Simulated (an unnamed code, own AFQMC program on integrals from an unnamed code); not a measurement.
# HO+ (singlet): quantum Monte Carlo beside coupled cluster at distance O1–H2 = 2.750 Å, cc-pVDZ

How near does AFQMC come to the top of the ladder for HO+ (singlet)?

The runs use the unnamed code, Gaussian basis, and an in-house AFQMC program on its integrals; all values are calculated; cc-pVDZ, frozen cores.

Plan: Full CI; PBE (unrestricted); CCSD(T) on RHF; r2SCAN (unrestricted); PBE0 (unrestricted); B3LYP (unrestricted); Full CI in the symmetry of the determinant; wB97M-V (unrestricted); B2PLYP (unrestricted); Full CI; CCSDT(Q) on RHF; CCSDTQ on RHF; Phaseless AFQMC, CISD trial on RHF; Free-projection AFQMC, first-order trial on RHF; Free-projection AFQMC, CISD trial on RHF; UHF; CCSD(T) on UHF; Full CI; Full CI (triplet); CCSDT(Q) on UHF; CCSDTQ on UHF; Phaseless AFQMC, CISD trial on UHF; Free-projection AFQMC, first-order trial on UHF; Free-projection AFQMC, CISD trial on UHF.

7 further runs of the same task are left out: 7 that didn't finish.

## 1. What is computed

The geometry derives from a PBE0/def2-TZVP stationary point (not a proven minimum). One bond is set to the value named and the two fragments are kept rigid.

2 atoms, charge 1, spin multiplicity 1.

Atoms are counted from 1 here; the program's logs count them from 0.

No contacts short enough for the rule that draws bonds.

Coordinates:

```csv
atom,x (Å),y (Å),z (Å)
O1,0.0000,0.0000,0.0000
H2,0.0000,0.0000,2.7500
```

## 2. Full CI

File in.yaml:

```yaml
crystal:
  periodic: [false, false, false]
  atoms:
    - {symbol: O, position_ang: [0.000000, 0.000000, 0.000000]}
    - {symbol: H, position_ang: [0.000000, 0.000000, 2.750000]}
basis:
  gaussian: {orbitals: cc-pVDZ}
total_charge: 1
correlation: {method: fci, electrons: outside_noble_gas}
```

Started as:

```bash
$ dft run in.yaml --threads 1 --pin off --events-out ev --progress --plain --max-ram 16896MiB --backend cuda --devices 0, --max-vram 18GiB
```

The log of the run, shortened:

```text
Functional definition: HF
  name "HF"
  cite "Fock, Z. Phys. 61, 126 (1930) doi:10.1007/BF01340294"
  parent pbe
[...]
255 factors; integrals over basis functions are off by at most 6.3e-8 eV
[...]
mean field -2032.10983625 eV, -74.6786590686 hartree, gradient 1.3e-6 eV, S^2 0.000000; 9 other end points of the search recorded, 0 dependent functions left out; unrestricted orbitals would lower it
determinant -2032.10983625 eV, -74.6786590686 hartree, with singles and doubles -2036.29194038 eV, -74.8323485608 hartree
determinant -2031.48561202 eV, -74.6557192515 hartree, with singles and doubles -2035.73808365 eV, -74.8119947014 hartree
unrestricted determinant -2034.58266295 eV, -74.7695337737 hartree, S^2 1.0053
1 core orbitals not correlated: weight in the atoms' cores, before any rotation towards them, 1.000 or more for the frozen orbitals, at most 0.000 for the correlated occupied ones
reference -2032.10983625 eV, -74.6786590686 hartree; 3, 3 occupied and 15, 15 virtual orbitals, 255 factors
state -2036.84902591 eV, -74.8528210763 hartree
Total energy: -2036.84902591 eV, -74.8528210763 hartree
```

Run time: 18 s. Hardware: 1 × NVIDIA H100 80GB HBM3 with 1 thread of AMD EPYC 7R13 (Zen 3), shared host.

From the report: 166,400 determinants, symmetry A2.

## 3. PBE (unrestricted)

in.yaml, as its differences from that of step 2:

```diff
@@ -8,2 +8,4 @@
 total_charge: 1
-correlation: {method: fci, electrons: outside_noble_gas}
+magnetization: {spin_polarized: true, initial_magnetization: 0}
+hamiltonian: {xc: {name: PBE}}
+output: {orbitals: {seedname: orbitals}}
```

Started as:

```bash
$ dft run in.yaml --threads 1 --pin off --events-out ev --progress --plain --max-ram 5632MiB --backend cpu
```

The log of the run, shortened:

```text
Functional definition: PBE
  name "PBE"
  cite "Perdew, Burke & Ernzerhof, Phys. Rev. Lett. 77, 3865 (1996) doi:10.1103/PhysRevLett.77.3865"
  parent pbe
[...]
193 factors; their error is unknown
[...]
mean field -2041.49447337 eV, -75.0235381218 hartree, gradient 6.6e-6 eV, S^2 1.383645; 20 other end points of the search recorded, 0 dependent functions left out
reference -2041.49449403 eV, -75.0235388808 hartree; 4, 4 occupied and 15, 15 virtual orbitals, 193 factors
Total energy: -2041.49449403 eV, -75.0235388808 hartree
```

It took 1.6 s on 1 thread of AMD EPYC 7R13 (Zen 3), shared host.

From the report: ⟨S²⟩ of the determinant 1.384 (pure singlet: 0.00). The determinant is far from a pure spin state, so its energy mixes those of several spin states (harmless only where they are near-degenerate, as at dissociation).

## 4. CCSD(T) on RHF

File in.yaml:

```yaml
crystal:
  periodic: [false, false, false]
  atoms:
    - {symbol: O, position_ang: [0.000000, 0.000000, 0.000000]}
    - {symbol: H, position_ang: [0.000000, 0.000000, 2.750000]}
basis:
  gaussian: {orbitals: cc-pVDZ}
total_charge: 1
magnetization: {spin_polarized: false}
correlation: {method: ccsd_t, electrons: outside_noble_gas, hamiltonian_folder: ham}
```

Started as:

```bash
$ dft run in.yaml --threads 1 --pin off --events-out ev --progress --plain --max-ram 16896MiB --backend cuda --devices 0, --max-vram 18GiB
```

The log of the run, shortened:

```text
Functional definition: HF
  name "HF"
  cite "Fock, Z. Phys. 61, 126 (1930) doi:10.1007/BF01340294"
  parent pbe
[...]
172 factors; integrals over basis functions are off by at most 3.8e-4 eV
[...]
mean field -2032.10983714 eV, -74.6786591013 hartree, gradient 1.3e-6 eV, S^2 0.000000; 9 other end points of the search recorded, 0 dependent functions left out; unrestricted orbitals would lower it
[...]
reference -2032.10983714 eV, -74.6786591013 hartree; 3, 3 occupied and 15, 15 virtual orbitals, 172 factors
second order -3.35929220 eV of doubles, -0.00000000 eV of singles
cycle   1  -4.17949508 eV  change    2.6e-3 eV  update   1.4e-2
[...]
cycle  22  -4.29032751 eV  change   -3.0e-6 eV  update   1.1e-6
perturbative correction -0.21839458 eV, -0.0080258527 hartree
Total energy: -2036.61855922 eV, -74.8443515818 hartree
```

Wall time 3.5 s (1 × NVIDIA H100 80GB HBM3 with 1 thread of AMD EPYC 7R13 (Zen 3), shared host).

From the report: correlation -4.5087 eV; T1 0.049; largest double amplitude 0.34.

This run also writes the integrals to the folder ham.

## 5. r2SCAN (unrestricted)

in.yaml, as its differences from that of step 4:

```diff
@@ -8,3 +8,3 @@
 total_charge: 1
-magnetization: {spin_polarized: false}
-correlation: {method: ccsd_t, electrons: outside_noble_gas, hamiltonian_folder: ham}
+magnetization: {spin_polarized: true, initial_magnetization: 0}
+hamiltonian: {xc: {name: r2SCAN}}
```

Started as:

```bash
$ dft run in.yaml --threads 1 --pin off --events-out ev --progress --plain --max-ram 5632MiB --backend cpu
```

The log of the run, shortened:

```text
Functional definition: r2SCAN
  name "r2SCAN"
  cite "Furness, Kaplan, Ning, Perdew & Sun, J. Phys. Chem. Lett. 11, 8208 (2020) doi:10.1021/acs.jpclett.0c02405"
  cite "Furness, Kaplan, Ning, Perdew & Sun, J. Phys. Chem. Lett. 11, 9248 (2020) doi:10.1021/acs.jpclett.0c03077"
  parent r2scan
[...]
193 factors; their error is unknown
[...]
mean field -2042.61415085 eV, -75.0646855100 hartree, gradient 1.0e-5 eV, S^2 1.370497; 14 other end points of the search recorded, 0 dependent functions left out
reference -2042.61415686 eV, -75.0646857309 hartree; 4, 4 occupied and 15, 15 virtual orbitals, 193 factors
Total energy: -2042.61415686 eV, -75.0646857309 hartree
```

It took 2.4 s on 1 thread of AMD EPYC 7R13 (Zen 3), shared host.

From the report: ⟨S²⟩ of the determinant 1.370 (pure singlet: 0.00). The determinant is far from a pure spin state, so its energy mixes those of several spin states (harmless only where they are near-degenerate, as at dissociation).

## 6. PBE0 (unrestricted)

in.yaml, as its differences from that of step 5:

```diff
@@ -9,2 +9,3 @@
 magnetization: {spin_polarized: true, initial_magnetization: 0}
-hamiltonian: {xc: {name: r2SCAN}}
+hamiltonian: {xc: {name: PBE0}}
+output: {orbitals: {seedname: orbitals}}
```

The command is unchanged.

The log of the run, shortened:

```text
Functional definition: PBE0
  name "PBE0"
  cite "Adamo & Barone, J. Chem. Phys. 110, 6158 (1999) doi:10.1063/1.478522"
  cite "Perdew, Burke & Ernzerhof, Phys. Rev. Lett. 77, 3865 (1996) doi:10.1103/PhysRevLett.77.3865"
  parent pbe
[...]
172 factors; integrals over basis functions are off by at most 3.8e-4 eV
[...]
mean field -2041.24744218 eV, -75.0144598930 hartree, gradient 1.2e-5 eV, S^2 1.375506; 8 other end points of the search recorded, 0 dependent functions left out
reference -2041.24745730 eV, -75.0144604484 hartree; 4, 4 occupied and 15, 15 virtual orbitals, 172 factors
Total energy: -2041.24745730 eV, -75.0144604484 hartree
```

It took 0.6 s on 1 thread of AMD EPYC 7R13 (Zen 3), shared host.

From the report: ⟨S²⟩ of the determinant 1.376 (pure singlet: 0.00). The determinant is far from a pure spin state, so its energy mixes those of several spin states (harmless only where they are near-degenerate, as at dissociation).

## 7. B3LYP (unrestricted)

in.yaml, as its differences from that of step 6:

```diff
@@ -9,3 +9,2 @@
 magnetization: {spin_polarized: true, initial_magnetization: 0}
-hamiltonian: {xc: {name: PBE0}}
-output: {orbitals: {seedname: orbitals}}
+hamiltonian: {xc: {name: B3LYP}}
```

Same command.

The log of the run, shortened:

```text
Functional definition: B3LYP
  name "B3LYP"
  cite "Stephens, Devlin, Chabalowski & Frisch, J. Phys. Chem. 98, 11623 (1994) doi:10.1021/j100096a001"
  cite "Becke, Phys. Rev. A 38, 3098 (1988) doi:10.1103/PhysRevA.38.3098"
  cite "Lee, Yang & Parr, Phys. Rev. B 37, 785 (1988) doi:10.1103/PhysRevB.37.785"
  cite "Vosko, Wilk & Nusair, Can. J. Phys. 58, 1200 (1980) doi:10.1139/p80-159"
[...]
172 factors; integrals over basis functions are off by at most 3.8e-4 eV
[...]
mean field -2043.44742645 eV, -75.0953078237 hartree, gradient 5.1e-6 eV, S^2 1.355838; 8 other end points of the search recorded, 0 dependent functions left out
reference -2043.44756493 eV, -75.0953129126 hartree; 4, 4 occupied and 15, 15 virtual orbitals, 172 factors
Total energy: -2043.44756493 eV, -75.0953129126 hartree
```

It took 0.63 s on 1 thread of AMD EPYC 7R13 (Zen 3), shared host.

From the report: ⟨S²⟩ of the determinant 1.356 (pure singlet: 0.00). The determinant is far from a pure spin state, so its energy mixes those of several spin states (harmless only where they are near-degenerate, as at dissociation).

## 8. Full CI in the symmetry of the determinant

File in.yaml:

```yaml
crystal:
  periodic: [false, false, false]
  atoms:
    - {symbol: O, position_ang: [0.000000, 0.000000, 0.000000]}
    - {symbol: H, position_ang: [0.000000, 0.000000, 2.750000]}
basis:
  gaussian: {orbitals: cc-pVDZ, occupation: {up: {"A1": 3, "B1": 1}, down: {"A1": 3, "B1": 1}}}
total_charge: 1
correlation: {method: fci, electrons: outside_noble_gas}
```

Started as:

```bash
$ dft run in.yaml --threads 1 --pin off --events-out ev --progress --plain --max-ram 16896MiB --backend cuda --devices 0, --max-vram 18GiB
```

The log of the run, shortened:

```text
Functional definition: HF
  name "HF"
  cite "Fock, Z. Phys. 61, 126 (1930) doi:10.1007/BF01340294"
  parent pbe
[...]
255 factors; integrals over basis functions are off by at most 6.3e-8 eV
[...]
mean field -2032.10983625 eV, -74.6786590686 hartree, gradient 2.1e-6 eV, S^2 0.000000; 0 other end points of the search recorded, 0 dependent functions left out; unrestricted orbitals would lower it
[...]
unrestricted determinant -2034.58266295 eV, -74.7695337737 hartree, S^2 1.0053
1 core orbitals not correlated: weight in the atoms' cores, before any rotation towards them, 1.000 or more for the frozen orbitals, at most 0.000 for the correlated occupied ones
reference -2032.10983625 eV, -74.6786590686 hartree; 3, 3 occupied and 15, 15 virtual orbitals, 255 factors
state -2036.84902568 eV, -74.8528210681 hartree
Total energy: -2036.84902568 eV, -74.8528210681 hartree
```

It took 3.8 s on 1 × NVIDIA H100 80GB HBM3 with 1 thread of AMD EPYC 7R13 (Zen 3), shared host.

From the report: 166,656 determinants, symmetry A1.

## 9. wB97M-V (unrestricted)

File in.yaml:

```yaml
crystal:
  periodic: [false, false, false]
  atoms:
    - {symbol: O, position_ang: [0.000000, 0.000000, 0.000000]}
    - {symbol: H, position_ang: [0.000000, 0.000000, 2.750000]}
basis:
  gaussian: {orbitals: cc-pVDZ}
total_charge: 1
magnetization: {spin_polarized: true, initial_magnetization: 0}
hamiltonian: {xc: {name: wB97M-V}}
output: {orbitals: {seedname: orbitals}}
```

Started as:

```bash
$ dft run in.yaml --threads 1 --pin off --events-out ev --progress --plain --max-ram 5632MiB --backend cpu
```

The log of the run, shortened:

```text
Functional definition: wB97M-V
  name "wB97M-V"
  cite "Mardirossian & Head-Gordon, J. Chem. Phys. 144, 214110 (2016) doi:10.1063/1.4952647"
  cite "Becke, J. Chem. Phys. 107, 8554 (1997) doi:10.1063/1.475007"
  cite "Vydrov & Van Voorhis, J. Chem. Phys. 133, 244103 (2010) doi:10.1063/1.3521275"
  # Of w^i u^j: cxij and so on, Table III.
[...]
  gx(w, u) = 1 - cx + cx01*u + cx10*w
[...]
172 factors; integrals over basis functions are off by at most 3.8e-4 eV
45 factors; integrals over basis functions are off by at most 1.2e-4 eV
[...]
mean field -2042.33044062 eV, -75.0542593517 hartree, gradient 1.2e-5 eV, S^2 1.304086; 9 other end points of the search recorded, 0 dependent functions left out
reference -2042.33045793 eV, -75.0542599876 hartree; 4, 4 occupied and 15, 15 virtual orbitals, 172 factors
Total energy: -2042.33045793 eV, -75.0542599876 hartree
```

Run time: 2.4 s. Hardware: 1 thread of AMD EPYC 7R13 (Zen 3), shared host.

From the report: ⟨S²⟩ of the determinant 1.304 (pure singlet: 0.00). The determinant is far from a pure spin state, so its energy mixes those of several spin states (harmless only where they are near-degenerate, as at dissociation).

## 10. B2PLYP (unrestricted)

in.yaml, as its differences from that of step 9:

```diff
@@ -9,3 +9,3 @@
 magnetization: {spin_polarized: true, initial_magnetization: 0}
-hamiltonian: {xc: {name: wB97M-V}}
-output: {orbitals: {seedname: orbitals}}
+hamiltonian: {xc: {name: B2PLYP}}
+correlation: {electrons: outside_noble_gas}
```

Launched as before.

The log of the run, shortened:

```text
Functional definition: B2PLYP
  name "B2PLYP"
  cite "Grimme, J. Chem. Phys. 124, 034108 (2006) doi:10.1063/1.2148954"
  cite "Becke, Phys. Rev. A 38, 3098 (1988) doi:10.1103/PhysRevA.38.3098"
  cite "Lee, Yang & Parr, Phys. Rev. B 37, 785 (1988) doi:10.1103/PhysRevB.37.785"
[...]
172 factors; integrals over basis functions are off by at most 3.8e-4 eV
[...]
mean field -2040.49711810 eV, -74.9868859915 hartree, gradient 1.7e-6 eV, S^2 1.366011; 14 other end points of the search recorded, 0 dependent functions left out
1 core orbitals not correlated: weight in the atoms' cores, before any rotation towards them, 1.000 or more for the frozen orbitals, at most 0.000 for the correlated occupied ones
reference -2040.49720335 eV, -74.9868891244 hartree; 3, 3 occupied and 15, 15 virtual orbitals, 172 factors
second order -3.34623584 eV of doubles, -0.00000000 eV of singles
Total energy: -2041.40068703 eV, -75.0200915371 hartree
```

Wall time 1 s (1 thread of AMD EPYC 7R13 (Zen 3), shared host).

From the report: ⟨S²⟩ of the determinant 1.366 (pure singlet: 0.00). The determinant is far from a pure spin state, so its energy mixes those of several spin states (harmless only where they are near-degenerate, as at dissociation).

## 11. Full CI

File in.yaml:

```yaml
hamiltonian:
  integrals:
    folder: ../ham
correlation: {method: fci}
```

Started as:

```bash
$ dft run in.yaml --threads 1 --pin off --events-out ev --progress --plain --max-ram 16896MiB --backend cuda --devices 0, --max-vram 18GiB
```

The log of the run:

```text
Functional definition: HF
  name "HF"
  cite "Fock, Z. Phys. 61, 126 (1930) doi:10.1007/BF01340294"
  parent pbe
  exchange = exact_x
  correlation = 0
reference -2032.10983714 eV, -74.6786591013 hartree; 3, 3 occupied and 15, 15 virtual orbitals, 172 factors
state -2036.84902304 eV, -74.8528209707 hartree
Total energy: -2036.84902304 eV, -74.8528209707 hartree
```

Run time: 2.7 s. Hardware: 1 × NVIDIA H100 80GB HBM3 with 1 thread of AMD EPYC 7R13 (Zen 3), shared host.

From the report: 166,400 determinants.

## 12. CCSDT(Q) on RHF

File in.yaml:

```yaml
crystal:
  periodic: [false, false, false]
  atoms:
    - {symbol: O, position_ang: [0.000000, 0.000000, 0.000000]}
    - {symbol: H, position_ang: [0.000000, 0.000000, 2.750000]}
basis:
  gaussian: {orbitals: cc-pVDZ}
total_charge: 1
magnetization: {spin_polarized: false}
correlation: {method: ccsdt_q, electrons: outside_noble_gas}
```

Launched as before.

The log of the run, shortened:

```text
Functional definition: HF
  name "HF"
  cite "Fock, Z. Phys. 61, 126 (1930) doi:10.1007/BF01340294"
  parent pbe
[...]
255 factors; integrals over basis functions are off by at most 6.3e-8 eV
[...]
mean field -2032.10983625 eV, -74.6786590686 hartree, gradient 1.3e-6 eV, S^2 0.000000; 9 other end points of the search recorded, 0 dependent functions left out; unrestricted orbitals would lower it
[...]
reference -2032.10983625 eV, -74.6786590686 hartree; 3, 3 occupied and 15, 15 virtual orbitals, 255 factors
second order -3.35930386 eV of doubles, -0.00000000 eV of singles
cycle   1  -3.74936099 eV  change   -3.9e-1 eV  update   9.9e-2
[...]
cycle  42  -4.72802037 eV  change    2.6e-7 eV  update   6.5e-8
perturbative correction -0.02181304 eV, -0.0008016144 hartree
WARN: these amplitudes may be one of several solutions (largest doubles amplitude 0.96, level shift 0.00 eV)
Total energy: -2036.85966966 eV, -74.8532122270 hartree
```

It took 3.1 s on 1 × NVIDIA H100 80GB HBM3 with 1 thread of AMD EPYC 7R13 (Zen 3), shared host.

From the report: correlation -4.7498 eV; T1 0.071; largest double amplitude 0.96. The report flags that the cluster equations may have other roots.

## 13. CCSDTQ on RHF

in.yaml, as its differences from that of step 12:

```diff
@@ -9,2 +9,2 @@
 magnetization: {spin_polarized: false}
-correlation: {method: ccsdt_q, electrons: outside_noble_gas}
+correlation: {method: ccsdtq, electrons: outside_noble_gas}
```

The command is unchanged.

The log of the run, shortened:

```text
Functional definition: HF
  name "HF"
  cite "Fock, Z. Phys. 61, 126 (1930) doi:10.1007/BF01340294"
  parent pbe
[...]
255 factors; integrals over basis functions are off by at most 6.3e-8 eV
[...]
mean field -2032.10983625 eV, -74.6786590686 hartree, gradient 1.3e-6 eV, S^2 0.000000; 9 other end points of the search recorded, 0 dependent functions left out; unrestricted orbitals would lower it
[...]
reference -2032.10983625 eV, -74.6786590686 hartree; 3, 3 occupied and 15, 15 virtual orbitals, 255 factors
second order -3.35930386 eV of doubles, -0.00000000 eV of singles
cycle   1  -3.74936121 eV  change   -3.9e-1 eV  update   9.9e-2
[...]
cycle  63  -4.73946728 eV  change    3.1e-7 eV  update   2.7e-7
WARN: these amplitudes may be one of several solutions (largest doubles amplitude 0.98, level shift 0.00 eV)
Total energy: -2036.84930353 eV, -74.8528312788 hartree
```

Run time: 8.5 s. Hardware: 1 × NVIDIA H100 80GB HBM3 with 1 thread of AMD EPYC 7R13 (Zen 3), shared host.

From the report: correlation -4.7395 eV; T1 0.071; largest double amplitude 0.98. The report flags that the cluster equations may have other roots.

## 14. Phaseless AFQMC, CISD trial on RHF

It reads the integrals that the CCSD(T) run on this determinant wrote.

Started as:

```bash
$ afqmc ham --method phaseless --trial cisd --walkers 4000 --populations 20 --least-time 60 --time-step 0.005 --steps-per-block 50 --equilibration-blocks 40 --max-blocks 4000 --target-error 0.00029 --factor-cut 1e-05 --seed 9916 --release-times 0.24,0.51,0.99,1.62,2.4 --release-step 0.03 --release-every 3 --taylor-order 6
```

The log of the run:

```text
orbitals 18  electrons 3 3  factors 92 of 172
reference energy -74.67865910 Eh
CCSD correlation -0.15766642 Eh in 25 cycles, weight of the determinant in the CISD state 0.8115
energy of the start -74.836330 Eh
 block  time / (1/Eh)  mean weight  energy / Eh
     1     0.250  1.0000  -74.835934
     2     0.500  1.0000  -74.836978
     3     0.750  0.9999  -74.837873
     4     1.000  1.0000  -74.838388
     5     1.250  0.9999  -74.838970
     6     1.500  1.0000  -74.839137
     7     1.750  1.0001  -74.839052
     8     2.000  1.0001  -74.839138
     9     2.250  0.9998  -74.839174
    10     2.500  1.0003  -74.840058
    12     3.000  0.9999  -74.840531
    23     5.750  1.0000  -74.844008
    34     8.500  0.9995  -74.844943
    45    11.250  1.0002  -74.846936
    56    14.000  0.9999  -74.850125
    67    16.750  0.9997  -74.854091
    78    19.500  1.0002  -74.847782
    89    22.250  1.0005  -74.848365
   100    25.000  1.0007  -74.848670
   111    27.750  1.0003  -74.849890
   122    30.500  1.0002  -74.851557
   133    33.250  1.0002  -74.850952
   144    36.000  1.0004  -74.849681
   155    38.750  0.9999  -74.850807
   166    41.500  1.0004  -74.850774
   177    44.250  0.9999  -74.850308
   188    47.000  0.9996  -74.849673
   199    49.750  1.0005  -74.851169
   210    52.500  1.0003  -74.850163
   221    55.250  1.0000  -74.850918
   232    58.000  1.0000  -74.850624
   243    60.750  0.9997  -74.847502
   254    63.500  1.0000  -74.849754
   265    66.250  0.9996  -74.848370
   276    69.000  1.0001  -74.851590
   287    71.750  0.9999  -74.849496
   298    74.500  0.9998  -74.850041
   309    77.250  0.9993  -74.849068
   320    80.000  0.9996  -74.849227
   331    82.750  0.9999  -74.849722
   342    85.500  0.9983  -74.848306
   353    88.250  1.0000  -74.848815
   364    91.000  0.9997  -74.851303
   375    93.750  1.0003  -74.849736
   386    96.500  1.0000  -74.850507
   397    99.250  0.9996  -74.848076
   408   102.000  0.9999  -74.854329
   419   104.750  1.0008  -74.848874
   430   107.500  0.9997  -74.850356
   441   110.250  0.9994  -74.851255
error from the spread of 20 populations
released: time / (1/Eh)  energy / Eh  error  mean overlap
  0.24  -74.851724  0.000197  0.9997
  0.51  -74.852201  0.000211  0.9993
  0.99  -74.852616  0.000465  0.9993
  1.62  -74.853507  0.000752  0.9985
  2.40  -74.854016  0.002019  0.9977
energy -74.850104 +/- 0.000162 Eh
```

Hardware: 1 × NVIDIA H100 80GB HBM3 with 2 threads of AMD EPYC 7R13 (Zen 3), shared host.

Energy -2036.7751 ± 0.0044 eV. Caveats: constraint bias not in the error.

(Part 1 of 2 ends here.)
